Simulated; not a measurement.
# CH₂Li (doublet): from Hartree-Fock to the top rungs at distance C1–Li2 = 1.556 Å, 6-31G, part 2 of 2

Gaussian basis; 6-31G, core rule «outside noble gas», up to 2 orbitals frozen. The steps go on from the part before.

### Step 9. CCSDTQ on ROHF

Contents of in.yaml:

```yaml
crystal:
  periodic: [false, false, false]
  atoms:
    - {symbol: C, position_ang: [0.000000, 0.000000, 0.451150]}
    - {symbol: Li, position_ang: [0.000000, 0.000000, -1.104850]}
    - {symbol: H, position_ang: [0.000000, 0.876160, 1.116205]}
    - {symbol: H, position_ang: [0.000000, -0.876160, 1.116205]}
basis:
  gaussian: {orbitals: 6-31G}
magnetization: {spin_polarized: false, initial_magnetization: 1}
correlation: {method: ccsdtq, electrons: outside_noble_gas}
```

The run is started by

```console
$ dft run in.yaml --threads 1 --pin off --events-out ev --progress --plain --max-ram 2393MiB
```

Standard output (excerpt; [...] marks lines left out):

```text
Functional definition: HF
  name "HF"
  cite "Fock, Z. Phys. 61, 126 (1930) doi:10.1007/BF01340294"
  parent pbe
[...]
498 factors; integrals over basis functions are off by at most 1.5e-7 eV
[...]
mean field -1260.99969979 eV, -46.3408842310 hartree, gradient 9.6e-7 eV, S^2 0.750000; 2 other end points of the search recorded, 0 dependent functions left out
[...]
determinant -1260.99969979 eV, -46.3408842310 hartree, with singles and doubles -1263.57601738 eV, -46.4355621562 hartree
determinant -1258.62689966 eV, -46.2536854344 hartree, with singles and doubles -1261.37413177 eV, -46.3546443525 hartree
determinant -1258.10497111 eV, -46.2345049141 hartree, with singles and doubles -1260.46982162 eV, -46.3214115674 hartree
2 core orbitals not correlated: weight in the atoms' cores, before any rotation towards them, 1.000 or more for the frozen orbitals, at most 0.000 for the correlated occupied ones
reference -1260.99969979 eV, -46.3408842310 hartree; 4, 3 occupied and 16, 17 virtual orbitals, 498 factors
second order -2.13587924 eV of doubles, -0.02372042 eV of singles
cycle   1  -2.44686281 eV  change   -2.9e-1 eV  update   5.0e-2
[...]
cycle  21  -2.64997295 eV  change   -1.3e-7 eV  update   4.0e-7
Total energy: -1263.64967274 eV, -46.4382689406 hartree
```

Run time: 21 s. Hardware: 1 thread of AMD EPYC 7B13, shared host.

From the report: correlation -2.6500 eV; T1 0.020; largest double amplitude 0.04.

### Step 10. CASSCF and MRCISD+Q, 3 electrons in 3 orbitals

Changes to in.yaml since step 9:

```diff
@@ -10,2 +10,2 @@
 magnetization: {spin_polarized: false, initial_magnetization: 1}
-correlation: {method: ccsdtq, electrons: outside_noble_gas}
+correlation: {method: fic_mrcisd_q, electrons: outside_noble_gas, active_space: {window: {electrons: 3, orbitals: 3}}}
```

Launched as before.

Standard output (excerpt; [...] marks lines left out):

```text
Functional definition: HF
  name "HF"
  cite "Fock, Z. Phys. 61, 126 (1930) doi:10.1007/BF01340294"
  parent pbe
[...]
317 factors; integrals over basis functions are off by at most 2.6e-4 eV
[...]
mean field -1260.99966121 eV, -46.3408828131 hartree, gradient 9.6e-7 eV, S^2 0.750000; 0 other end points of the search recorded, 0 dependent functions left out
reference -1260.99966121 eV, -46.3408828131 hartree; 6, 5 occupied and 16, 17 virtual orbitals, 317 factors
state -1261.45411683 eV, -46.3575837491 hartree
contracted CI cycle   1: correlation 0.00000000 eV, 0.0000000000 hartree, residual 1.11e1 eV
contracted CI cycle   2: correlation -1.97567922 eV, -0.0726048723 hartree, residual 2.24e0 eV
contracted CI cycle   3: correlation -2.07541803 eV, -0.0762702060 hartree, residual 6.68e-1 eV
contracted CI cycle   4: correlation -2.08625191 eV, -0.0766683436 hartree, residual 2.15e-1 eV
[...]
contracted CI cycle   2: correlation -2.12235605 eV, -0.0779951461 hartree, residual 2.53e0 eV
contracted CI cycle   3: correlation -2.24218877 eV, -0.0823989176 hartree, residual 6.40e-1 eV
contracted CI cycle   4: correlation -2.25131799 eV, -0.0827344102 hartree, residual 1.82e-1 eV
contracted CI cycle   5: correlation -2.25202895 eV, -0.0827605374 hartree, residual 5.43e-2 eV
contracted CI cycle   6: correlation -2.25210480 eV, -0.0827633250 hartree, residual 2.02e-2 eV
contracted CI cycle   7: correlation -2.25211450 eV, -0.0827636812 hartree, residual 7.29e-3 eV
contracted CI cycle   8: correlation -2.25211587 eV, -0.0827637318 hartree, residual 2.40e-3 eV
contracted CI cycle   9: correlation -2.25211601 eV, -0.0827637368 hartree, residual 7.63e-4 eV
state -1261.27797147 eV, -46.3511105268 hartree; corrected -1263.63386416 eV, -46.4376879860 hartree
state -1261.45411683 eV, -46.3575837491 hartree; corrected -1263.63571898 eV, -46.4377561495 hartree
Total energy: -1263.63571898 eV, -46.4377561495 hartree
```

Run time: 0.51 s. Hardware: 1 thread of AMD EPYC 7B13, shared host.

From the report: 5 determinants; active occupations 1.98, 1.00, 0.02.

### Step 11. CASSCF and NEVPT2, 3 electrons in 3 orbitals

Changes to in.yaml since step 10:

```diff
@@ -10,2 +10,2 @@
 magnetization: {spin_polarized: false, initial_magnetization: 1}
-correlation: {method: fic_mrcisd_q, electrons: outside_noble_gas, active_space: {window: {electrons: 3, orbitals: 3}}}
+correlation: {method: sc_nevpt2, electrons: outside_noble_gas, active_space: {window: {electrons: 3, orbitals: 3}}}
```

Same command.

Standard output (excerpt; [...] marks lines left out):

```text
Functional definition: HF
  name "HF"
  cite "Fock, Z. Phys. 61, 126 (1930) doi:10.1007/BF01340294"
  parent pbe
[...]
317 factors; integrals over basis functions are off by at most 2.6e-4 eV
[...]
mean field -1260.99966121 eV, -46.3408828131 hartree, gradient 9.6e-7 eV, S^2 0.750000; 0 other end points of the search recorded, 0 dependent functions left out
reference -1260.99966121 eV, -46.3408828131 hartree; 6, 5 occupied and 16, 17 virtual orbitals, 317 factors
state -1261.45411683 eV, -46.3575837491 hartree
state -1261.45411683 eV, -46.3575837491 hartree; corrected -1263.22659668 eV, -46.4227211822 hartree
state -1261.27797147 eV, -46.3511105268 hartree
state -1261.27797147 eV, -46.3511105268 hartree; corrected -1263.22999523 eV, -46.4228460768 hartree
state -1261.27797147 eV, -46.3511105268 hartree; corrected -1263.22999523 eV, -46.4228460768 hartree
the orbitals are reached from a further start. From the first start the search ends at -1261.45411618 eV, -46.3575837253 hartree
WARN: the results are in doubt because another end's mean lies 0.176 eV lower, and its corrected mean 0.003 eV higher
Total energy: -1263.22999523 eV, -46.4228460768 hartree
In doubt: another end's mean lies 0.176 eV lower, and its corrected mean 0.003 eV higher
```

Wall time 0.27 s (1 thread of AMD EPYC 7B13, shared host).

From the report: 5 determinants; active occupations 1.99, 1.00, 0.01. The program marks this result as in doubt; its last lines say why.

### Step 12. Full CI

Changes to in.yaml since step 11:

```diff
@@ -10,2 +10,2 @@
 magnetization: {spin_polarized: false, initial_magnetization: 1}
-correlation: {method: sc_nevpt2, electrons: outside_noble_gas, active_space: {window: {electrons: 3, orbitals: 3}}}
+correlation: {method: fci, electrons: outside_noble_gas}
```

The command is unchanged.

Standard output:

```text
Functional definition: HF
  name "HF"
  cite "Fock, Z. Phys. 61, 126 (1930) doi:10.1007/BF01340294"
  parent pbe
  exchange = exact_x
  correlation = 0
498 factors; integrals over basis functions are off by at most 1.5e-7 eV
mean field evaluation 1: about -1259.7701 eV, gradient 2.0e1 eV
mean field evaluation 2: about -1259.8048 eV, gradient 2.0e1 eV
mean field evaluation 4: about -1260.8227 eV, gradient 6.9e0 eV
mean field evaluation 8: about -1261.0001 eV, gradient 5.5e-2 eV
mean field -1260.99969979 eV, -46.3408842310 hartree, gradient 9.6e-7 eV, S^2 0.750000; 0 other end points of the search recorded, 0 dependent functions left out
mean field evaluation 16: about -1259.7391 eV, gradient 1.5e1 eV
mean field evaluation 32: about -1257.3563 eV, gradient 1.0e0 eV
2 core orbitals not correlated: weight in the atoms' cores, before any rotation towards them, 1.000 or more for the frozen orbitals, at most 0.000 for the correlated occupied ones
reference -1260.99969979 eV, -46.3408842310 hartree; 4, 3 occupied and 16, 17 virtual orbitals, 498 factors
state -1263.64982785 eV, -46.4382746407 hartree
Total energy: -1263.64982785 eV, -46.4382746407 hartree
```

Wall time 8 s (1 thread of AMD EPYC 7B13, shared host).

From the report: 1,370,468 determinants, symmetry B1.

### Step 13. Natural occupations

Natural occupations of the FCI state about the gap (report; correlated orbitals 1 to 10): 1.975, 1.965, 1.962, 0.989, 0.028, 0.027, 0.023, 0.013, 0.009, 0.005. The count of effectively unpaired electrons, Σ n²(2 − n)², is 1.02; a single determinant of this spin has 1.

### Step 14. The ladder

The yardstick is full CI for this spin, exact in this basis with these frozen cores. Rows without a time are mean-field rows or come out of runs for another level: lower rungs of the coupled-cluster runs, CASSCF and MRCISD of the multireference runs, or the Hartree-Fock search.

Differences are taken before rounding.

| method | energy from the lowest ROHF (kcal/mol) | from FCI (kcal/mol) | time |
| --- | --- | --- | --- |
| ROHF | 0.00 | +61.11 |  |
| UHF | -1.00 | +60.12 |  |
| RMP2 | -49.80 | +11.31 |  |
| UMP2 | -50.00 | +11.11 |  |
| CISD | -57.78 | +3.33 | 0.46 s |
| RCCSD | -59.86 | +1.25 |  |
| UCCSD | -59.87 | +1.25 |  |
| RCCSD(T) | -60.84 | +0.28 | 0.57 s |
| UCCSD(T) | -60.84 | +0.27 | 0.66 s |
| BCCD(T) | -60.82 | +0.30 | 0.72 s |
| RCCSDT | -61.03 | +0.09 |  |
| UCCSDT | -61.03 | +0.08 |  |
| RCCSDT(Q) | -61.11 | +0.01 | 3 s |
| UCCSDT(Q) | -61.12 | 0.00 | 2.8 s |
| RCCSDTQ | -61.11 | 0.00 | 21 s |
| CASSCF pair | -10.48 | +50.63 |  |
| MRCISD pair | -58.63 | +2.48 |  |
| MRCISD+Q pair | -60.79 | +0.33 | 0.51 s |
| FCI | -61.11 | 0 | 8 s |

Among the levels timed on like hardware and quicker than the yardstick, those that no quicker one beats, quickest first: CISD (0.46 s, +3.33 kcal/mol); MRCISD+Q pair (0.51 s, +0.33 kcal/mol); RCCSD(T) (0.57 s, +0.28 kcal/mol); UCCSD(T) (0.66 s, +0.27 kcal/mol); UCCSDT(Q) (2.8 s, 0.00 kcal/mol). Runs this short are mostly start-up, so their order is noise.

Not comparable, so not listed: CASSCF and NEVPT2, 3 electrons in 3 orbitals (they don't share determinant, frozen orbitals or solution with the rows shown, or repeat one).

### Step 15. Summary of results

What follows sums up all 2 parts.

```
                         quantity                                                                                      value
          FCI from the ROHF energy                                                                                 -2.6502 eV
                    RMP2 from FCI                                                                            +11.31 kcal/mol
                    UMP2 from FCI                                                                            +11.11 kcal/mol
                   RCCSD from FCI                                                                             +1.25 kcal/mol
                RCCSD(T) from FCI                                                                             +0.28 kcal/mol
                UCCSD(T) from FCI                                                                             +0.27 kcal/mol
               RCCSDT(Q) from FCI                                                                             +0.01 kcal/mol
               UCCSDT(Q) from FCI                                                                              0.00 kcal/mol
           MRCISD+Q pair from FCI                                                                             +0.33 kcal/mol
levels within 1 kcal/mol (43 meV)  RCCSD(T), UCCSD(T), BCCD(T), RCCSDT, UCCSDT, RCCSDT(Q), UCCSDT(Q), RCCSDTQ, MRCISD+Q pair
                    T1 diagnostic                                                                                      0.021
   effectively unpaired electrons                                                                                       1.02
```

In words: RCCSD(T) lands +0.28 kcal/mol from the yardstick (0.5 % of the correlation energy). One determinant dominates. These misses are within one basis, not against nature; the frozen cores of restricted and unrestricted runs differ, which can shift their rows.

Levels on UHF freeze UHF's core orbitals, full CI those of ROHF, so the U rows can settle a little off it for that reason alone.

With open shells the CI space here admits some higher excitations, so it is larger than plain CISD.
